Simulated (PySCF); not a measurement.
**C₄H₄: a look at the electrons**

Aim: take C₄H₄ and analyse its density (charges, bond critical points, surface potential), compute its lowest excited states and localise its valence orbitals.

The runs use PySCF 2.14.0; levels as typed in each script, gas phase, geometry from GFN2-xTB.

## (1) The system as given

SMILES `C12C3C1C23`, 8 atoms, charge 0, spin multiplicity 1.

Bond lengths: C1–C2 1.480 Å, C1–C3 1.480 Å, C1–C4 1.480 Å, C1–H5 1.057 Å, C2–C3 1.480 Å, C2–C4 1.480 Å, C2–H6 1.057 Å, C3–C4 1.480 Å, C3–H7 1.057 Å, C4–H8 1.057 Å. Angles: C2–C1–C3 60.0°, C2–C1–C4 60.0°, C2–C1–H5 144.7°, C3–C1–C4 60.0°, C3–C1–H5 144.7°, C4–C1–H5 144.7°, C1–C2–C3 60.0°, C1–C2–C4 60.0°, C1–C2–H6 144.7°, C3–C2–C4 60.0°, C3–C2–H6 144.7°, C4–C2–H6 144.7°, C1–C3–C2 60.0°, C1–C3–C4 60.0°, C1–C3–H7 144.7°, C2–C3–C4 60.0°, C2–C3–H7 144.7°, C4–C3–H7 144.7° and more.

Coordinates:

```xyz
8
C4H4
C     0.5233    0.5065   -0.5394
C     0.5233   -0.5065    0.5394
C    -0.5233    0.5395    0.5065
C    -0.5233   -0.5395   -0.5065
H     1.1334    1.0971   -1.1683
H     1.1334   -1.0971    1.1683
H    -1.1334    1.1685    1.0970
H    -1.1334   -1.1685   -1.0970
```

## (2) Density, bond paths and surface potential (wB97X/def2-svpd)

Input file input.py:

```python
import numpy as np
from pyscf import gto, scf, dft
from pyscf.scf import atom_ks, atom_hf
from scipy.linalg import block_diag

def solve(mol, dm0=None, hcore=None):
    mf = (dft.UKS if mol.spin else dft.RKS)(mol, xc='wb97x')
    mf.grids.level = 3
    mf = mf.density_fit(auxbasis='def2-universal-jkfit')
    mf.conv_tol, mf.max_cycle = 1e-8, 80
    if hcore is not None:
        mf.get_hcore = lambda *args: hcore
    mf.kernel(dm0)
    if not mf.converged:
        mf = mf.newton().run(mf.mo_coeff, mf.mo_occ, max_cycle=30)
    assert mf.converged, 'SCF not converged'
    return mf

mol = gto.M(atom='''
C      0.52328     0.50652    -0.53944
C      0.52328    -0.50652     0.53944
C     -0.52329     0.53947     0.50648
C     -0.52329    -0.53947    -0.50648
H      1.13343     1.09707    -1.16835
H      1.13343    -1.09707     1.16835
H     -1.13336     1.16849     1.09699
H     -1.13336    -1.16849    -1.09699
''', basis='def2-svpd', charge=0, spin=0, verbose=4)
mf = solve(mol)
mf.analyze()
# spherically averaged free atoms, for the promolecule
atm = atom_ks.get_atm_nrks(mol, xc='wb97x')
pro = block_diag(*[(atm[a[0]][2] * atm[a[0]][3]) @ atm[a[0]][2].T for a in mol._atom])
np.savez('result.npz', e=mf.e_tot, c=mf.mo_coeff, occ=mf.mo_occ, eps=mf.mo_energy, pro=pro, dip=mf.dip_moment(verbose=0), s2=mf.spin_square()[0])
```

The run is started by

```
$ OMP_NUM_THREADS=1 python input.py
```

Standard output:

```text
[ENV] PYSCF_TMPDIR <dir>
[ENV] PYSCF_MAX_MEMORY 1375
[INPUT] verbose = 4
[INPUT] num. atoms = 8
[INPUT] num. electrons = 28
[INPUT] charge = 0
[INPUT] spin (= nelec alpha-beta = 2S) = 0
[INPUT] symmetry False subgroup None
[INPUT] Mole.unit = angstrom
[INPUT] Symbol           X                Y                Z      unit          X                Y                Z       unit  Magmom
[INPUT]  1 C      0.523280000000   0.506520000000  -0.539440000000 AA    0.988855886462   0.957184076615  -1.019393860635 Bohr   0.0
[INPUT]  2 C      0.523280000000  -0.506520000000   0.539440000000 AA    0.988855886462  -0.957184076615   1.019393860635 Bohr   0.0
[INPUT]  3 C     -0.523290000000   0.539470000000   0.506480000000 AA   -0.988874783724   1.019450552419   0.957108487570 Bohr   0.0
[INPUT]  4 C     -0.523290000000  -0.539470000000  -0.506480000000 AA   -0.988874783724  -1.019450552419  -0.957108487570 Bohr   0.0
[INPUT]  5 H      1.133430000000   1.097070000000  -1.168350000000 AA    2.141872281366   2.073161839477  -2.207861517636 Bohr   0.0
[INPUT]  6 H      1.133430000000  -1.097070000000   1.168350000000 AA    2.141872281366  -2.073161839477   2.207861517636 Bohr   0.0
[INPUT]  7 H     -1.133360000000   1.168490000000   1.096990000000 AA   -2.141740000537   2.208126079293   2.073010661387 Bohr   0.0
[INPUT]  8 H     -1.133360000000  -1.168490000000  -1.096990000000 AA   -2.141740000537  -2.208126079293  -2.073010661387 Bohr   0.0

nuclear repulsion = 105.980125612802
number of shells = 48
number of NR pGTOs = 160
number of NR cGTOs = 112
basis = def2-svpd
ecp = {}

******** <class 'pyscf.df.df_jk.DFRKS'> ********
method = DFRKS
initial guess = minao
damping factor = 0
level_shift factor = 0
DIIS = <class 'pyscf.scf.diis.CDIIS'>
diis_start_cycle = 1
diis_space = 8
diis_damp = 0
SCF conv_tol = 1e-08
SCF conv_tol_grad = None
SCF max_cycles = 80
direct_scf = False
XC library pyscf.dft.libxc version 7.0.0
    S. Lehtola, C. Steigemann, M. J.T. Oliveira, and M. A.L. Marques.,  SoftwareX 7, 1–5 (2018)
XC functionals = wb97x
    J.-D. Chai and M. Head-Gordon.,  J. Chem. Phys. 128, 084106 (2008)
radial grids:
    Treutler-Ahlrichs [JCP 102, 346 (1995); DOI:10.1063/1.469408] (M4) radial grids

becke partition: Becke, JCP 88, 2547 (1988); DOI:10.1063/1.454033
pruning grids: <function nwchem_prune at 0xe940fafff600>
grids dens level: 3
symmetrized grids: False
atomic radii adjust function: <function treutler_atomic_radii_adjust at 0xe940fb034540>
small_rho_cutoff = 0
Set gradient conv threshold to 0.0001
Initial guess from minao.
tot grids = 95704
******** <class 'pyscf.df.df.DF'> ********
auxbasis = def2-universal-jkfit
******** <class 'pyscf.df.df.DF'> ********
auxbasis = auxmol.basis = def2-universal-jkfit
init E= -155.810099564832
  HOMO = -0.243637586104908  LUMO = 0.0874329163600611  gap/eV = 9.00889
cycle= 1 E= -154.493916629587  delta_E= 1.32  |g|= 0.192  |ddm|= 4.57
  HOMO = -0.31961230330569  LUMO = 0.116204675303242  gap/eV = 11.85918
cycle= 2 E= -154.508185222469  delta_E= -0.0143  |g|= 0.0583  |ddm|= 0.46
  HOMO = -0.341276162153739  LUMO = 0.114902277000068  gap/eV = 12.41325
cycle= 3 E= -154.508969261394  delta_E= -0.000784  |g|= 0.0334  |ddm|= 0.157
  HOMO = -0.33316309755188  LUMO = 0.115817647783601  gap/eV = 12.21739
cycle= 4 E= -154.509248922809  delta_E= -0.00028  |g|= 0.00236  |ddm|= 0.0636
  HOMO = -0.333071599136358  LUMO = 0.115897434432484  gap/eV = 12.21707
cycle= 5 E= -154.509251408334  delta_E= -2.49e-06  |g|= 0.00028  |ddm|= 0.00714
  HOMO = -0.333107555943796  LUMO = 0.115896729493214  gap/eV = 12.21803
cycle= 6 E= -154.509251464023  delta_E= -5.57e-08  |g|= 5.17e-05  |ddm|= 0.00233
  HOMO = -0.333098056826257  LUMO = 0.11589845625091  gap/eV = 12.21782
cycle= 7 E= -154.509251466097  delta_E= -2.07e-09  |g|= 9.17e-06  |ddm|= 0.000382
  HOMO = -0.333099386701884  LUMO = 0.115898047165508  gap/eV = 12.21784
Extra cycle  E= -154.50925146616  delta_E= -6.32e-11  |g|= 3.29e-06  |ddm|= 4.11e-05
converged SCF energy = -154.50925146616
**** SCF Summaries ****
Total Energy =                        -154.509251466159753
Nuclear Repulsion Energy =             105.980125612802439
One-electron Energy =                 -415.918048498274175
Two-electron Energy =                  155.428671419311939
Two-electron Coulomb Energy =          178.528547315632636
DFT Exchange-Correlation Energy =      -23.099875896320697
HOMO-LUMO gap [eV] =                    12.217842494955050
**** MO energy ****
MO #1   energy= -10.292287337208   occ= 2
MO #2   energy= -10.2918012420495  occ= 2
MO #3   energy= -10.2917991965861  occ= 2
MO #4   energy= -10.2917968140963  occ= 2
MO #5   energy= -1.12110348154427  occ= 2
MO #6   energy= -0.714171786012382 occ= 2
MO #7   energy= -0.714159488628949 occ= 2
MO #8   energy= -0.714140081521861 occ= 2
MO #9   energy= -0.650123489389036 occ= 2
MO #10  energy= -0.501563986817072 occ= 2
MO #11  energy= -0.501562175395082 occ= 2
MO #12  energy= -0.501554120128476 occ= 2
MO #13  energy= -0.333151829585273 occ= 2
MO #14  energy= -0.333099386701884 occ= 2
MO #15  energy= 0.115898047165508  occ= 0
MO #16  energy= 0.123164976543079  occ= 0
MO #17  energy= 0.12316756463343   occ= 0
MO #18  energy= 0.123172123655906  occ= 0
MO #19  energy= 0.199589894723037  occ= 0
MO #20  energy= 0.217408491403148  occ= 0
MO #21  energy= 0.217415176184529  occ= 0
MO #22  energy= 0.217422624284726  occ= 0
MO #23  energy= 0.230337105634692  occ= 0
MO #24  energy= 0.230338295269858  occ= 0
MO #25  energy= 0.230340214786279  occ= 0
MO #26  energy= 0.272412753724256  occ= 0
MO #27  energy= 0.272425420932516  occ= 0
MO #28  energy= 0.294174801236287  occ= 0
MO #29  energy= 0.294175972331638  occ= 0
MO #30  energy= 0.294176196877744  occ= 0
MO #31  energy= 0.379072754904876  occ= 0
MO #32  energy= 0.379085291512089  occ= 0
MO #33  energy= 0.379110003721675  occ= 0
MO #34  energy= 0.391327192429859  occ= 0
MO #35  energy= 0.391330078535792  occ= 0
MO #36  energy= 0.391333285539989  occ= 0
MO #37  energy= 0.418503774309587  occ= 0
MO #38  energy= 0.430371328113099  occ= 0
MO #39  energy= 0.430375585229764  occ= 0
MO #40  energy= 0.430379459187181  occ= 0
MO #41  energy= 0.438555774780247  occ= 0
MO #42  energy= 0.484414598190866  occ= 0
MO #43  energy= 0.484443659098381  occ= 0
MO #44  energy= 0.523416264470314  occ= 0
MO #45  energy= 0.523425428213481  occ= 0
MO #46  energy= 0.523426424390041  occ= 0
MO #47  energy= 0.526273388497061  occ= 0
MO #48  energy= 0.526292134938608  occ= 0
MO #49  energy= 0.526297608185199  occ= 0
MO #50  energy= 0.538536292338323  occ= 0
MO #51  energy= 0.538545907593834  occ= 0
MO #52  energy= 0.538558799929558  occ= 0
MO #53  energy= 0.617762947191507  occ= 0
MO #54  energy= 0.617803014061473  occ= 0
MO #55  energy= 0.700284996370838  occ= 0
MO #56  energy= 0.700301093020938  occ= 0
MO #57  energy= 0.700335186848431  occ= 0
MO #58  energy= 0.71808500084013   occ= 0
MO #59  energy= 0.718088789695961  occ= 0
MO #60  energy= 0.718112410769931  occ= 0
MO #61  energy= 0.960525101713351  occ= 0
MO #62  energy= 0.960534173018997  occ= 0
MO #63  energy= 0.960544808697838  occ= 0
MO #64  energy= 0.970856756068364  occ= 0
...
pop of  1 C 3dyz          0.00192
pop of  1 C 3dz^2         0.00158
pop of  1 C 3dxz          0.00193
pop of  1 C 3dx2-y2       0.00155
pop of  1 C 4dxy          0.00078
pop of  1 C 4dyz          0.00081
pop of  1 C 4dz^2         0.00095
pop of  1 C 4dxz          0.00085
pop of  1 C 4dx2-y2       0.00094
pop of  2 C 1s            1.99987
pop of  2 C 2s            0.91857
pop of  2 C 3s            0.00361
pop of  2 C 4s            0.00078
pop of  2 C 2px           1.06358
pop of  2 C 2py           1.06235
pop of  2 C 2pz           1.06491
pop of  2 C 3px           0.00443
pop of  2 C 3py           0.00448
pop of  2 C 3pz           0.00438
pop of  2 C 3dxy          0.00193
pop of  2 C 3dyz          0.00192
pop of  2 C 3dz^2         0.00156
pop of  2 C 3dxz          0.00190
pop of  2 C 3dx2-y2       0.00158
pop of  2 C 4dxy          0.00085
pop of  2 C 4dyz          0.00081
pop of  2 C 4dz^2         0.00094
pop of  2 C 4dxz          0.00077
pop of  2 C 4dx2-y2       0.00095
pop of  3 C 1s            1.99987
pop of  3 C 2s            0.91857
pop of  3 C 3s            0.00361
pop of  3 C 4s            0.00078
pop of  3 C 2px           1.06358
pop of  3 C 2py           1.06235
pop of  3 C 2pz           1.06491
pop of  3 C 3px           0.00443
pop of  3 C 3py           0.00448
pop of  3 C 3pz           0.00438
pop of  3 C 3dxy          0.00193
pop of  3 C 3dyz          0.00192
pop of  3 C 3dz^2         0.00156
pop of  3 C 3dxz          0.00190
pop of  3 C 3dx2-y2       0.00158
pop of  3 C 4dxy          0.00085
pop of  3 C 4dyz          0.00081
pop of  3 C 4dz^2         0.00094
pop of  3 C 4dxz          0.00077
pop of  3 C 4dx2-y2       0.00095
pop of  4 H 1s            0.84768
pop of  4 H 2s            0.00707
pop of  4 H 2px           0.00114
pop of  4 H 2py           0.00112
pop of  4 H 2pz           0.00116
pop of  4 H 3px           0.00055
pop of  4 H 3py           0.00055
pop of  4 H 3pz           0.00055
pop of  5 H 1s            0.84768
pop of  5 H 2s            0.00707
pop of  5 H 2px           0.00114
pop of  5 H 2py           0.00112
pop of  5 H 2pz           0.00116
pop of  5 H 3px           0.00055
pop of  5 H 3py           0.00055
pop of  5 H 3pz           0.00055
pop of  6 H 1s            0.84768
pop of  6 H 2s            0.00707
pop of  6 H 2px           0.00114
pop of  6 H 2py           0.00116
pop of  6 H 2pz           0.00112
pop of  6 H 3px           0.00055
pop of  6 H 3py           0.00055
pop of  6 H 3pz           0.00055
pop of  7 H 1s            0.84768
pop of  7 H 2s            0.00707
pop of  7 H 2px           0.00114
pop of  7 H 2py           0.00116
pop of  7 H 2pz           0.00112
pop of  7 H 3px           0.00055
pop of  7 H 3py           0.00055
pop of  7 H 3pz           0.00055
 ** Mulliken atomic charges  **
charge of    0C =     -0.14018
charge of    1C =     -0.14018
charge of    2C =     -0.14017
charge of    3C =     -0.14017
charge of    4H =      0.14017
charge of    5H =      0.14017
charge of    6H =      0.14017
charge of    7H =      0.14017
Dipole moment(X, Y, Z, Debye):  0.00010,  0.00000,  0.00000
Spherically averaged atomic KS for {'C', 'H'}

******** <class 'pyscf.scf.atom_ks.AtomSphAverageRKS'> ********
method = AtomSphAverageRKS
initial guess = vsap
damping factor = 0
level_shift factor = 0
diis_start_cycle = 1
diis_space = 12
SCF conv_tol = 1e-09
SCF conv_tol_grad = None
SCF max_cycles = 50
direct_scf = True
direct_scf_tol = 1e-13
XC library pyscf.dft.libxc version 7.0.0
    S. Lehtola, C. Steigemann, M. J.T. Oliveira, and M. A.L. Marques.,  SoftwareX 7, 1–5 (2018)
XC functionals = wb97x
    J.-D. Chai and M. Head-Gordon.,  J. Chem. Phys. 128, 084106 (2008)
radial grids:
    Treutler-Ahlrichs [JCP 102, 346 (1995); DOI:10.1063/1.469408] (M4) radial grids

becke partition: Becke, JCP 88, 2547 (1988); DOI:10.1063/1.454033
pruning grids: <function nwchem_prune at 0xe940fafff600>
grids dens level: 3
symmetrized grids: False
atomic radii adjust function: <function treutler_atomic_radii_adjust at 0xe940fb034540>
User specified grid scheme (100, 434)
small_rho_cutoff = 0
Set gradient conv threshold to 3.16228e-05
tot grids = 24752
init E= 68.4516826201553
cycle= 1 E= 68.4323969694495  delta_E= -0.0193  |g|=    0  |ddm|= 0.408
cycle= 2 E= 68.4301664839524  delta_E= -0.00223  |g|=    0  |ddm|= 0.174
cycle= 3 E= 68.4299092778399  delta_E= -0.000257  |g|=    0  |ddm|= 0.0483
cycle= 4 E= 68.4298776448111  delta_E= -3.16e-05  |g|=    0  |ddm|= 0.0202
cycle= 5 E= 68.4298737182337  delta_E= -3.93e-06  |g|=    0  |ddm|= 0.00617
cycle= 6 E= 68.4298732242194  delta_E= -4.94e-07  |g|=    0  |ddm|= 0.00243
cycle= 7 E= 68.4298731618295  delta_E= -6.24e-08  |g|=    0  |ddm|= 0.000799
cycle= 8 E= 68.4298731539271  delta_E= -7.9e-09  |g|=    0  |ddm|= 0.000301
cycle= 9 E= 68.4298731529252  delta_E= -1e-09  |g|=    0  |ddm|= 0.000103
cycle= 10 E= 68.429873152791  delta_E= -1.34e-10  |g|=    0  |ddm|= 2e-05
Extra cycle  E= 68.429873152781  delta_E= -9.98e-12  |g|=    0  |ddm|= 1.07e-05
Atomic HF for atom  C  converged. SCF energy = 68.429873152781

******** <class 'pyscf.scf.atom_ks.AtomSphAverageRKS'> ********
method = AtomSphAverageRKS
initial guess = vsap
damping factor = 0
level_shift factor = 0
diis_start_cycle = 1
diis_space = 12
SCF conv_tol = 1e-09
SCF conv_tol_grad = None
SCF max_cycles = 50
direct_scf = True
direct_scf_tol = 1e-13
XC library pyscf.dft.libxc version 7.0.0
    S. Lehtola, C. Steigemann, M. J.T. Oliveira, and M. A.L. Marques.,  SoftwareX 7, 1–5 (2018)
XC functionals = wb97x
    J.-D. Chai and M. Head-Gordon.,  J. Chem. Phys. 128, 084106 (2008)
radial grids:
    Treutler-Ahlrichs [JCP 102, 346 (1995); DOI:10.1063/1.469408] (M4) radial grids

becke partition: Becke, JCP 88, 2547 (1988); DOI:10.1063/1.454033
pruning grids: <function nwchem_prune at 0xe940fafff600>
grids dens level: 3
symmetrized grids: False
atomic radii adjust function: <function treutler_atomic_radii_adjust at 0xe940fb034540>
User specified grid scheme (100, 434)
small_rho_cutoff = 0
Set gradient conv threshold to 3.16228e-05
tot grids = 26240
init E= 105.596303101609
cycle= 1 E= 105.590381553762  delta_E= -0.00592  |g|=    0  |ddm|= 0.169
cycle= 2 E= 105.590364266806  delta_E= -1.73e-05  |g|=    0  |ddm|= 0.00891
cycle= 3 E= 105.590364200962  delta_E= -6.58e-08  |g|=    0  |ddm|= 0.000549
cycle= 4 E= 105.590364200707  delta_E= -2.55e-10  |g|=    0  |ddm|= 3.42e-05
Extra cycle  E= 105.590364200706  delta_E= -9.81e-13  |g|=    0  |ddm|= 2.13e-06
Atomic HF for atom  H  converged. SCF energy = 105.590364200706
```

Run time: 11 s. Hardware: 1 thread of Arm Neoverse N1, shared host; peak memory 0.47 GiB.

The free atoms at the end serve only for the promolecule density; their printed energies are not used.

## (3) Analysis of result.npz

Deformation density: the molecule less spherical free atoms.

C1–H5, C2–H6, C3–H7 and C4–H8: +0.74 e/Å³ at the bond critical point (bond length 1.06 Å). C1–C2, C3–C4, C1–C3, C2–C4 and 2 more like them: +0.27 e/Å³ at the bond critical point (bond length 1.48 Å). In all, 1.7 electrons are displaced relative to the promolecule.

The highest Hirshfeld charge is on H5, H6, H7 and H8 (+0.07 e), the lowest on C1, C2, C3 and C4 (−0.07 e).

```csv
atom,charge (e)
C1,−0.07
C2,−0.07
C3,−0.07
C4,−0.07
H5,+0.07
H6,+0.07
H7,+0.07
H8,+0.07
```

Topology of the density (QTAIM).

```
      bond  length (Å)  ρ (a.u.)  ∇²ρ (a.u.)     ε  H (a.u.)
C1–H5 (×4)       1.057     0.289       −1.15  0.00    −0.329
C1–C2 (×6)       1.480     0.240       −0.33  0.02    −0.198
```

Shared-shell (covalent): ρ = 0.240, ∇²ρ = −0.33, H = −0.198 a.u.

On the 0.001 a.u. surface of the density.

The lowest local ionisation energy is 11.6 eV, off the C1–C2 bond (2.2 Å from its atoms), and at symmetry-equivalent points. For comparison, the highest occupied orbital lies at −9.1 eV.

[end of part 1 of 2]
